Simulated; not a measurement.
fcc Rh, treated with r²SCAN (PAW).

Numerical settings: plane-wave cutoff 600 eV, 30×30×30 k mesh, Fermi–Dirac smearing 0.061 eV (set by the program), no spin polarisation, scalar-relativistic PAW data made under PBE.

Cell (measured lattice):

```cif
data_Rh
_chemical_formula_sum 'Rh1'
_space_group_name_H-M_alt 'P 1'
_space_group_IT_number 1
_cell_length_a 2.68941
_cell_length_b 2.68941
_cell_length_c 2.68941
_cell_angle_alpha 60.000
_cell_angle_beta 60.000
_cell_angle_gamma 60.000
loop_
_space_group_symop_operation_xyz
  'x, y, z'
loop_
_atom_site_label
_atom_site_type_symbol
_atom_site_fract_x
_atom_site_fract_y
_atom_site_fract_z
_atom_site_occupancy
Rh1 Rh 0.00000 0.00000 0.00000 1
```

Give the computed elastic constant C44, Poisson ratio, Voigt–Reuss–Hill bulk modulus, elastic constant C11, Young modulus and elastic constant C12.


- elastic constant C44 = 195 GPa
- Poisson ratio = 0.256
- Voigt–Reuss–Hill bulk modulus = 278 GPa
- elastic constant C11 = 442 GPa
- Young modulus = 408 GPa
- elastic constant C12 = 196 GPa

Measured, for comparison: elastic constant C44 184 GPa, elastic constant C11 413 GPa, elastic constant C12 194 GPa (temperature not stated, not corrected to a static lattice; as tabulated in Mehl and Papaconstantopoulos (1996), arXiv:mtrl-th/9602003). Computed (rounded) less measured: elastic constant C44 +6 %, elastic constant C11 +7 %, elastic constant C12 +1 %. The computed values are for still atoms at the measured lattice constant, not at the smaller one that r²SCAN itself would give.

Note: the cell isn't this level's own, so it is under some stress, which shifts stiffness and frequencies.

Elastic constants are with the ions relaxed.

Computing time: very roughly 6 core-minutes.

The program is a quantum-chemistry and plane-wave code.
